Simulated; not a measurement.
## Property card for SiC

SiC:
```yaml
crystal:
  lattice:
    - [3.05634, 0.00000, 0.00000]
    - [-1.52817, 2.64687, 0.00000]
    - [0.00000, 0.00000, 5.01605]
  atoms:
    - { symbol: Si, position: [0.33333, 0.66667, 0.49960] }
    - { symbol: Si, position: [0.66667, 0.33333, 0.99960] }
    - { symbol: C, position: [0.33333, 0.66667, 0.87540] }
    - { symbol: C, position: [0.66667, 0.33333, 0.37540] }
```

Space group P6_3mc (No. 186), wurtzite; conventional cell a = b = 3.0563 Å, c = 5.0161 Å, α = β = 90.00°, γ = 120.00°.

Method: LDA in a plane-wave PAW code. The cell and atoms are relaxed at this level. Other levels are named where they apply.

### Cell and energy

```yaml
volume_per_atom: 10.14 Å³
density: 3.28 g/cm³
Formation energy from the elements (no fitted shifts): -0.28 eV/atom
```

### Electronic structure

```yaml
band_gap: 2.13 eV (indirect)
valence_band_maximum: at Γ
conduction_band_minimum: at K (2 equivalent valleys)
smallest_direct_gap_on_the_standard_path: 3.92 eV
electron_effective_mass: 0.26, 0.43, 0.43 mₑ (principal values)
Hole effective mass, band 1 of 2 at the edge: 2.5 along x, 1.6 along z (mₑ)
Hole effective mass, band 2 of 2 at the edge: 0.33 along x, 1.6 along z (mₑ)
```

### Mechanics

```yaml
Bulk modulus (Birch–Murnaghan fit): 231 GPa
Pressure derivative B′: 3.9
Elastic constants (relaxed ions, GPa): C11 = 522, C12 = 115, C13 = 59.9, C33 = 564, C44 = 155
mechanical_stability: stable (all eigenvalues of C positive)
hill_bulk_and_shear_moduli: 231 and 191 GPa
Young's modulus: 449 GPa
Poisson's ratio: 0.18
debye_temperature_from_the_elastic_constants: 1150 K
Piezoelectric stress constants (proper, relaxed ions, C/m²): e15 = e24 = -0.10, e31 = e32 = -0.23, e33 = 0.51
```

### Dielectric response

```yaml
Electronic dielectric constant ε∞ (DFPT): 6.89 (xx = yy), 7.24 (zz)
Static dielectric constant ε0 (ions relaxed, cell fixed): 10.2 (xx = yy), 11.3 (zz)
Born charges (a third of the trace): Si +2.76, C -2.76 e
Largest static χ(2) component: 12 pm/V
```

### Phonons

```yaml
Highest zone-centre frequency (without LO–TO term): 841 cm⁻¹
zone_centre_stability: no imaginary mode at Γ
dynamical_stability_on_the_path: stable (no imaginary branch)
zero_point_energy: 111.1 meV/atom
Vibrational entropy at 300 K: 8.5 J/(K·mol of atoms)
```

Measured values beside these (the calculation is for a static lattice, so differences also hold thermal and zero-point effects unless the basis says static lattice):

| quantity | measured | LDA | basis and source |
|---|---|---|---|
| gap (eV) | 3.33 | 2.13 | temperature not stated; as given in Daiki Deguchi, Kazunori Sato, Hiori Kino et al., Japanese Journal of Applied Physics (2016), arXiv:1512.06930 |
| a (Å) | 3.076 | 3.056 | room temperature; as given in Beate Paulus, Fa-Jian Shi, Hermann Stoll, Journal of Physics Condensed Matter (1997), arXiv:cond-mat/9701136 |
| c (Å) | 5.048 | 5.016 | room temperature; as given in Beate Paulus, Fa-Jian Shi, Hermann Stoll, Journal of Physics Condensed Matter (1997), arXiv:cond-mat/9701136 |

The LDA relaxation kept the symmetry of its start. Signs of piezoelectric constants follow the polarity of the cell as given. The references are the lowest solids computed at this level, not always the standard phases.

Potentials: the earlier of the program's two PAW sets. The files were generated under PBE; for other functionals the program regenerates the frozen cores, and for LDA and PBEsol the local potential too.
